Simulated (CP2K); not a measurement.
# C3H3NO (oxazole): PBE0/def2-SVP

Aim: the vertical ionisation energy of C3H3NO (oxazole) at PBE0/def2-SVP, from 2 runs. 

The calculation is run with CP2K 2026.2.

**Experimental background.**

NIST CCCBDB quotes, for the gas: dipole moment 1.5 D.

How close the calculation comes is told below.

## 1. Starting point

The species is C3H3NO (8 atoms), meant as a singlet with charge 0. As SMILES, `c1cocn1`. The shape is that of a PBE0-D4/def2-TZVP optimisation.

Bond lengths: C1–C2 1.348 Å, C2–O3 1.358 Å, O3–C4 1.344 Å, C1–N5 1.382 Å, C4–N5 1.285 Å, C1–H6 1.078 Å, C2–H7 1.076 Å, C4–H8 1.079 Å. Some angles: C1–C2–O3 107.9°, C2–C1–N5 109.0°, C2–O3–C4 104.3°, O3–C4–N5 114.7°, C1–N5–C4 104.2°, C1–C2–H7 135.2°, O3–C2–H7 117.0°, C2–C1–H6 129.0°, N5–C1–H6 122.1°, O3–C4–H8 116.9°.

## 2. A single-point energy at PBE0/def2-SVP

job.inp

```
&FORCE_EVAL
 METHOD QUICKSTEP
 &DFT
  BASIS_SET_FILE_NAME ./def2_svp.basis
  POTENTIAL_FILE_NAME POTENTIAL
  &QS
   METHOD GAPW
   EPS_DEFAULT 1.0E-10
  &END QS
  &MGRID
   CUTOFF 280
   REL_CUTOFF 50
   NGRIDS 4
  &END MGRID
  &POISSON
   PERIODIC NONE
   POISSON_SOLVER MULTIPOLE
  &END POISSON
  &SCF
   SCF_GUESS ATOMIC
   EPS_SCF 1.0E-07
   MAX_SCF 150
   ADDED_MOS 3
   &DIAGONALIZATION
    ALGORITHM STANDARD
   &END DIAGONALIZATION
   &MIXING
    METHOD DIRECT_P_MIXING
    ALPHA 0.4
   &END MIXING
  &END SCF
  &XC
   &XC_FUNCTIONAL
    &HYB_GGA_XC_PBEH
    &END HYB_GGA_XC_PBEH
   &END XC_FUNCTIONAL
   &HF
    FRACTION 0.25
    &SCREENING
     EPS_SCHWARZ 1.0E-10
    &END SCREENING
    &MEMORY
     MAX_MEMORY 1050
    &END MEMORY
   &END HF
  &END XC
  &PRINT
   &MOMENTS
    PERIODIC F
    REFERENCE COM
    MAX_MOMENT 1
   &END MOMENTS
   &MO ON
    ENERGIES T
    OCCUPATION_NUMBERS T
    NDIGITS 6
    &EACH
     QS_SCF 0
    &END EACH
    ADD_LAST NUMERIC
   &END MO
   &LOWDIN ON
   &END LOWDIN
   &HIRSHFELD OFF
   &END HIRSHFELD
  &END PRINT
 &END DFT
 &SUBSYS
  &CELL
   ABC 10.4 10.7 8.5
   PERIODIC NONE
  &END CELL
  &COORD
   UNIT bohr
   C     -0.1169740     1.7566894     0.7475757
   C      1.8961512     0.3709532     0.0266451
   O      1.0272551    -1.8727186    -0.8685181
   C     -1.4970410    -1.7092573    -0.6334362
   N     -2.2943165     0.3834254     0.3076474
   H     -0.1630834     3.6299749     1.5461739
   H      3.9100323     0.6523335     0.0137950
   H     -2.5874130    -3.3194929    -1.2455185
  &END COORD
  &TOPOLOGY
   &CENTER_COORDINATES
   &END CENTER_COORDINATES
  &END TOPOLOGY
  &KIND C
   BASIS_SET def2-SVP
   POTENTIAL ALL
   LEBEDEV_GRID 194
   RADIAL_GRID 100
  &END KIND
  &KIND O
   BASIS_SET def2-SVP
   POTENTIAL ALL
   LEBEDEV_GRID 194
   RADIAL_GRID 100
  &END KIND
  &KIND N
   BASIS_SET def2-SVP
   POTENTIAL ALL
   LEBEDEV_GRID 194
   RADIAL_GRID 100
  &END KIND
  &KIND H
   BASIS_SET def2-SVP
   POTENTIAL ALL
   LEBEDEV_GRID 194
   RADIAL_GRID 100
  &END KIND
 &END SUBSYS
&END FORCE_EVAL

&GLOBAL
 PROJECT_NAME job
 RUN_TYPE ENERGY
 PRINT_LEVEL MEDIUM
&END GLOBAL
```

The run is started by

```bash
OMP_NUM_THREADS=1 cp2k.psmp -i job.inp > job.out 2>&1
```

Output:

```text
CP2K| version string:                                       CP2K version 2026.2
[...]
 GLOBAL| Method name                                                        CP2K
[...]
 GLOBAL| Run type                                                         ENERGY
[...]
 DFT| Spin restricted Kohn-Sham (RKS) calculation                            RKS
 DFT| Multiplicity                                                             1
[...]
 DFT| Charge                                                                   0
[...]
 FUNCTIONAL| HYB_GGA_XC_PBEH:
[...]
 QS| Method:                                                                GAPW
[...]
 QS| Density cutoff [a.u.]:                                                140.0
[...]
 QS| Relative density cutoff [a.u.]:                                        25.0
[...]
                             - Atoms:                                          8
[...]
                             - Spherical basis functions:                     85
[...]
 Number of electrons:                                                         36
[...]
     1 P_Mix/Diag. 0.40E+00    4.1     0.42482752      -247.0335625512 -2.47E+02
[...]
    16 DIIS/Diag.  0.12E-06    1.3     0.00000006      -245.6141858640 -1.14E-13
  *** SCF run converged in    16 steps ***
[...]
  Overlap energy of the core charge distribution:               0.00000867163425
  Self energy of the core charge distribution:               -212.27935870481494
  Core Hamiltonian energy:                                    -34.04499408618759
  Hartree energy:                                              74.75302747072520
  Exchange-correlation energy:                                -10.23114333312540
  Hartree-Fock Exchange energy:                                -7.84839292301504
[...]
                     Mulliken Population Analysis
 #  Atom  Element  Kind  Atomic population                           Net charge
       1     C        1          5.997551                              0.002449
       2     C        1          5.904391                              0.095609
       3     O        2          8.232430                             -0.232430
       4     C        1          5.815550                              0.184450
       5     N        3          7.206246                             -0.206246
       6     H        4          0.955620                              0.044380
       7     H        4          0.946133                              0.053867
       8     H        4          0.942079                              0.057921
 # Total charge                             36.000000                 -0.000000
[...]
  Dipole moment [Debye]
    X=  0.1534870E+01 Y= -0.2088677E+00 Z= -0.1923134E+00  Total=      1.5609083
 ENERGY| Total FORCE_EVAL ( QS ) energy [hartree]           -245.614185863988382
[...]
```

Run time: 24 s. Hardware: 1 thread of Arm Neoverse V1, shared host; peak memory 0.57 GiB.

## 3. The doublet cation

job.inp

```
&GLOBAL
  PROJECT job
  RUN_TYPE ENERGY
  PRINT_LEVEL MEDIUM
&END GLOBAL

&FORCE_EVAL
  METHOD QUICKSTEP
  &DFT
    BASIS_SET_FILE_NAME ./def2_svp.basis
    POTENTIAL_FILE_NAME POTENTIAL
    CHARGE 1
    MULTIPLICITY 2
    UNRESTRICTED_KOHN_SHAM T
    &QS
      METHOD GAPW
      EPS_DEFAULT 1.0E-10
    &END QS
    &MGRID
      CUTOFF 280
      REL_CUTOFF 50
      NGRIDS 4
    &END MGRID
    &POISSON
      PERIODIC NONE
      POISSON_SOLVER MULTIPOLE
    &END POISSON
    # SCF settings
    &SCF
      SCF_GUESS ATOMIC
      EPS_SCF 1.0E-06
      MAX_SCF 40
      &OT ON
        MINIMIZER CG
        PRECONDITIONER FULL_ALL
      &END OT
      &OUTER_SCF
        EPS_SCF 1.0E-06
        MAX_SCF 5
      &END OUTER_SCF
    &END SCF
    # functional
    &XC
      &XC_FUNCTIONAL
        &HYB_GGA_XC_PBEH
        &END HYB_GGA_XC_PBEH
      &END XC_FUNCTIONAL
      # exact exchange
      &HF
        FRACTION 0.25
        &SCREENING
          EPS_SCHWARZ 1.0E-10
          SCREEN_ON_INITIAL_P F
        &END SCREENING
        &INTERACTION_POTENTIAL
          POTENTIAL_TYPE COULOMB
        &END INTERACTION_POTENTIAL
        &MEMORY
          MAX_MEMORY 1050
        &END MEMORY
      &END HF
    &END XC
    # extra output
    &PRINT
      &MOMENTS
        PERIODIC F
        REFERENCE COM
        MAX_MOMENT 1
      &END MOMENTS
      &MO_CUBES
        NLUMO 1
        NHOMO -1
        WRITE_CUBE F
      &END MO_CUBES
      &LOWDIN ON
      &END LOWDIN
      &HIRSHFELD OFF
      &END HIRSHFELD
    &END PRINT
  &END DFT
  &SUBSYS
    &CELL
      ABC [angstrom] 10.4 10.7 8.5
      PERIODIC NONE
    &END CELL
    &COORD
      SCALED T
      C    0.46039904   0.57920093   0.53718235
      C    0.56283173   0.51066822   0.49230000
      O    0.51862019   0.39970561   0.43657059
      C    0.39017788   0.40778972   0.45120588
      N    0.34961058   0.51128505   0.50979412
      H    0.45805288   0.67184579   0.58690000
      H    0.66530288   0.52458411   0.49150000
      H    0.33469712   0.32815421   0.41310000
    &END COORD
    &KIND C
      BASIS_SET def2-SVP
      POTENTIAL ALL
      LEBEDEV_GRID 194
      RADIAL_GRID 100
    &END KIND
    &KIND O
      BASIS_SET def2-SVP
      POTENTIAL ALL
      LEBEDEV_GRID 194
      RADIAL_GRID 100
    &END KIND
    &KIND N
      BASIS_SET def2-SVP
      POTENTIAL ALL
      LEBEDEV_GRID 194
      RADIAL_GRID 100
    &END KIND
    &KIND H
      BASIS_SET def2-SVP
      POTENTIAL ALL
      LEBEDEV_GRID 194
      RADIAL_GRID 100
    &END KIND
  &END SUBSYS
&END FORCE_EVAL
```

The run is started by

```bash
OMP_NUM_THREADS=1 cp2k.psmp -i job.inp > job.out 2>&1
```

Output, cut to the lines that bear on the results:

```text
CP2K| version string:                                       CP2K version 2026.2
[...]
 GLOBAL| Method name                                                        CP2K
[...]
 GLOBAL| Run type                                                         ENERGY
[...]
 DFT| Spin unrestricted (spin-polarized) Kohn-Sham calculation               UKS
 DFT| Multiplicity                                                             2
[...]
 DFT| Charge                                                                   1
[...]
 FUNCTIONAL| HYB_GGA_XC_PBEH:
[...]
 QS| Method:                                                                GAPW
[...]
 QS| Density cutoff [a.u.]:                                                140.0
[...]
 QS| Relative density cutoff [a.u.]:                                        25.0
[...]
                             - Atoms:                                          8
[...]
                             - Spherical basis functions:                     85
[...]
 Number of electrons:                                                         18
[...]
     1 OT CG       0.15E+00    5.1     0.28399730      -222.8616897423 -2.23E+02
[...]
    14 OT CG       0.50E+00    2.2     0.00000054      -245.2540810173 -1.31E-09
  *** SCF run converged in    14 steps ***
[...]
  Overlap energy of the core charge distribution:               0.00000867163792
  Self energy of the core charge distribution:               -212.27935870481494
  Core Hamiltonian energy:                                    -34.37804834294892
  Hartree energy:                                              75.13627910746874
  Exchange-correlation energy:                                 -9.97762968586700
  Hartree-Fock Exchange energy:                                -7.78000109281477
[...]
                     Mulliken Population Analysis
 #  Atom  Element  Kind  Atomic population (alpha,beta) Net charge  Spin moment
       1     C        1         3.060583     2.790594     0.148823     0.269989
       2     C        1         3.112589     2.583980     0.303431     0.528609
       3     O        2         4.056278     4.114732    -0.171010    -0.058454
       4     C        1         3.002222     2.647028     0.350750     0.355195
[...]
  Dipole moment [Debye]
    X=  0.2174290E+01 Y=  0.8095115E+00 Z=  0.1991736E+00  Total=      2.3286300
[...]
 HOMO - LUMO gap [eV] :    3.106601
 ENERGY| Total FORCE_EVAL ( QS ) energy [hartree]           -245.254081017340638
[...]
```

Wall time 3.3 min (1 thread of Arm Neoverse V1, shared host); peak memory 0.68 GiB.

## 4. Outcome

Level: PBE0/def2-SVP.

| quantity | value |
| --- | --- |
| singlet C3H3NO: total energy | -245.61419 Eh |
| singlet C3H3NO: dipole moment | 1.56 D |
| singlet C3H3NO: HOMO energy | -7.38 eV |
| singlet C3H3NO: LUMO energy | 0.02 eV |
| singlet C3H3NO: HOMO–LUMO gap | 7.40 eV |
| doublet cation: total energy | -245.25408 Eh |
| doublet cation: HOMO energy (highest over α and β) | -15.30 eV |
| doublet cation: LUMO energy (lowest over α and β) | -12.19 eV |
| doublet cation: ⟨S²⟩ | 0.760 |
| vertical ionisation energy (to the doublet cation) | 9.799 eV |

What this shows: Removing an electron at fixed nuclei costs 9.80 eV (945 kJ/mol). −ε(HOMO) before ionisation, 7.38 eV, is 2.42 eV below this ionisation energy. At PBE0/def2-SVP: The measured dipole moment is 1.50 D (NIST CCCBDB); the computed value is 0.06 D (4 %) too high.
